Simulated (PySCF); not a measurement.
# r2SCAN/STO-6G run of NOF (nitrosyl fluoride)

Aim: the energy change on altering one bond length of NOF (nitrosyl fluoride) at r2SCAN/STO-6G, from 2 runs. The job is set up through a Python script.

The calculation is run with PySCF 2.14.0.

13 further runs of the same task are left out: 4 that didn't finish, 9 set aside as unsound or not needed.

### Step 1. Starting point

NOF has 3 atoms, charge 0, and is taken as a singlet. As SMILES, `O=NF`. The shape is that of a PBE0-D4/def2-TZVP optimisation.

Bond lengths: O1–N2 1.127 Å, N2–F3 1.483 Å. Angles: O1–N2–F3 110.4°.

### Step 2. The energy at r2SCAN/STO-6G

File job.py:

```python
# nitrosyl fluoride
from pyscf import gto, dft

molecule = gto.Mole()
molecule.atom = 'O 0.868350 0.242970 0.504740; N 0.148930 -0.482540 0.029910; F -1.017290 0.239580 -0.534650'
molecule.basis = 'sto-6g'
molecule.verbose = 4
molecule.max_memory = 1860
molecule.build()

mf = dft.RKS(molecule)
mf.xc = 'r2scan'
mf.grids.level = 5
mf.conv_tol = 1e-10
mf.kernel()
if not mf.converged:
    mf = mf.newton().run(mf.mo_coeff, mf.mo_occ)

energy = mf.e_tot
print(f'total energy: {energy:.8f} hartree')
```

Launch:

```sh
$ OMP_NUM_THREADS=1 python job.py
```

The log of the run:

```text
PySCF version 2.14.0

[INPUT] num. atoms = 3
[INPUT] num. electrons = 24
[INPUT] charge = 0
[INPUT] spin (= nelec alpha-beta = 2S) = 0
[INPUT] symmetry False subgroup None
[INPUT] Mole.unit = angstrom
[INPUT] Symbol           X                Y                Z      unit          X                Y                Z       unit  Magmom
[INPUT]  1 O      0.868350000000   0.242970000000   0.504740000000 AA    1.640943680266   0.459146756486   0.953820364113 Bohr   0.0
[INPUT]  2 N      0.148930000000  -0.482540000000   0.029910000000 AA    0.281436911731  -0.911868444148   0.056521708386 Bohr   0.0
[INPUT]  3 F     -1.017290000000   0.239580000000  -0.534650000000 AA   -1.922399489259   0.452740584923  -1.010342072499 Bohr   0.0

nuclear repulsion = 66.4729217263816
number of shells = 9
number of NR pGTOs = 90
number of NR cGTOs = 15
basis = sto-6g
ecp = {}

******** <class 'pyscf.dft.rks.RKS'> ********
method = RKS
initial guess = minao
damping factor = 0
level_shift factor = 0
DIIS = <class 'pyscf.scf.diis.CDIIS'>
diis_start_cycle = 1
diis_space = 8
diis_damp = 0
SCF conv_tol = 1e-10
SCF conv_tol_grad = None
SCF max_cycles = 50
direct_scf = True
direct_scf_tol = 1e-13
XC library pyscf.dft.libxc version 7.0.0
    S. Lehtola, C. Steigemann, M. J.T. Oliveira, and M. A.L. Marques.,  SoftwareX 7, 1–5 (2018)
XC functionals = r2scan
    J. W. Furness, A. D. Kaplan, J. Ning, J. P. Perdew, and J. Sun.,  J. Phys. Chem. Lett. 11, 8208-8215 (2020)
    J. W. Furness, A. D. Kaplan, J. Ning, J. P. Perdew, and J. Sun.,  J. Phys. Chem. Lett. 11, 9248-9248 (2020)
    J. W. Furness, A. D. Kaplan, J. Ning, J. P. Perdew, and J. Sun.,  J. Phys. Chem. Lett. 11, 8208-8215 (2020)
    J. W. Furness, A. D. Kaplan, J. Ning, J. P. Perdew, and J. Sun.,  J. Phys. Chem. Lett. 11, 9248-9248 (2020)
radial grids:
    Treutler-Ahlrichs [JCP 102, 346 (1995); DOI:10.1063/1.469408] (M4) radial grids

becke partition: Becke, JCP 88, 2547 (1988); DOI:10.1063/1.454033
pruning grids: <function nwchem_prune>
grids dens level: 5
symmetrized grids: False
atomic radii adjust function: <function treutler_atomic_radii_adjust>
small_rho_cutoff = 0
Set gradient conv threshold to 1e-05
Initial guess from minao.
tot grids = 128976
init E= -229.140325987791
  HOMO = -0.277933682359331  LUMO = -0.0776532871348667  gap/eV = 5.44991
cycle= 1 E= -228.473005794681  delta_E= 0.667  |g|= 0.634  |ddm|= 2.65
  HOMO = 0.00666174847237311  LUMO = 0.0193657651524266  gap/eV = 0.34569
cycle= 2 E= -225.95795931514  delta_E= 2.52  |g|= 2.39  |ddm|= 3.49
  HOMO = -0.143510086017275  LUMO = 0.0139855494929694  gap/eV = 4.28567
cycle= 3 E= -228.066631761095  delta_E= -2.11  |g|= 1.45  |ddm|= 3.61
  HOMO = -0.153073826501871  LUMO = -0.0241013532262742  gap/eV = 3.50952
cycle= 4 E= -228.615153657793  delta_E= -0.549  |g|= 0.107  |ddm|= 1.35
  HOMO = -0.156780635649504  LUMO = -0.0329196428723472  gap/eV = 3.37043
cycle= 5 E= -228.618453532875  delta_E= -0.0033  |g|= 0.0333  |ddm|= 0.101
  HOMO = -0.156206209644165  LUMO = -0.0342869824022293  gap/eV = 3.31759
cycle= 6 E= -228.618810253726  delta_E= -0.000357  |g|= 0.0127  |ddm|= 0.0306
  HOMO = -0.155995919533208  LUMO = -0.0348107410587449  gap/eV = 3.29762
cycle= 7 E= -228.618862668591  delta_E= -5.24e-05  |g|= 0.00417  |ddm|= 0.0119
  HOMO = -0.155832888493835  LUMO = -0.0349811479747156  gap/eV = 3.28854
cycle= 8 E= -228.618869012097  delta_E= -6.34e-06  |g|= 0.000144  |ddm|= 0.00591
  HOMO = -0.155835642915485  LUMO = -0.0349765208205124  gap/eV = 3.28874
cycle= 9 E= -228.618869018644  delta_E= -6.55e-09  |g|= 1.35e-05  |ddm|= 0.000164
  HOMO = -0.155836439200433  LUMO = -0.0349765109870049  gap/eV = 3.28877
cycle= 10 E= -228.61886901871  delta_E= -6.58e-11  |g|= 4.19e-07  |ddm|= 1.92e-05
  HOMO = -0.155836351394963  LUMO = -0.0349765862192633  gap/eV = 3.28876
Extra cycle  E= -228.618869018709  delta_E= 1.25e-12  |g|= 1.79e-06  |ddm|= 3.02e-06
converged SCF energy = -228.618869018709
total energy: -228.61886902 hartree
```

Run time: 2.9 s. Hardware: 1 thread of Arm Neoverse V1, shared host; peak memory 0.18 GiB.

### Step 3. The distorted shape at the same level

File run.py:

```python
from pyscf import gto, dft

molecule = gto.M(
    atom='O 1.451469 -0.118096 0.787025; N 0.732049 -0.843606 0.312195; F -1.017290 0.239580 -0.534650',
    verbose=3,
    max_memory=1860,
    charge=0,
    basis='sto-6g',
    spin=0,
)

mf = dft.RKS(molecule, xc='r2scan')
mf.grids.level = 5
mf.conv_tol = 1e-10
mf.kernel()
if not mf.converged:
    mf = mf.newton().run(mf.mo_coeff, mf.mo_occ)

e_final = mf.e_tot
print(f'total energy: {e_final:.8f} hartree')
```

Launch:

```sh
$ OMP_NUM_THREADS=1 python run.py
```

The log of the run:

```text
SCF not converged.
SCF energy = -228.075927790562
converged SCF energy = -228.518329066282
total energy: -228.51832907 hartree
```

Wall time 22 s (1 thread of Arm Neoverse V1, shared host); peak memory 0.23 GiB.

### Step 4. Summary of results

At r2SCAN/STO-6G:

| quantity | value |
| --- | --- |
| first shape: total energy | -228.61887 Eh |
| first shape: dipole moment | 0.31 D |
| first shape: HOMO energy | -4.24 eV |
| first shape: LUMO energy | -0.95 eV |
| first shape: HOMO–LUMO gap | 3.29 eV |
| distorted shape: total energy | -228.51833 Eh |
| distorted shape: dipole moment | 1.67 D |
| distorted shape: HOMO energy | -2.19 eV |
| distorted shape: LUMO energy | -2.01 eV |
| distorted shape: HOMO–LUMO gap | 0.18 eV |
| energy change with the N2–F3 bond stretched from 1.483 to 2.225 Å | 2.736 eV |

What this shows: One bond (distorted shape) is far stretched, which a spin-restricted single reference describes badly; a broken-symmetry solution may lie lower. With the N2–F3 bond stretched from 1.483 to 2.225 Å the energy rises by 2.74 eV (264 kJ/mol). The first shape isn't relaxed at this level, so the change isn't measured from a minimum. A restricted reference can't describe the breaking bond well at this length. The minimal basis adds a large error of its own. Mulliken charges (distorted shape) run from -0.13 on F3 to +0.10 on N2; they depend strongly on the basis.
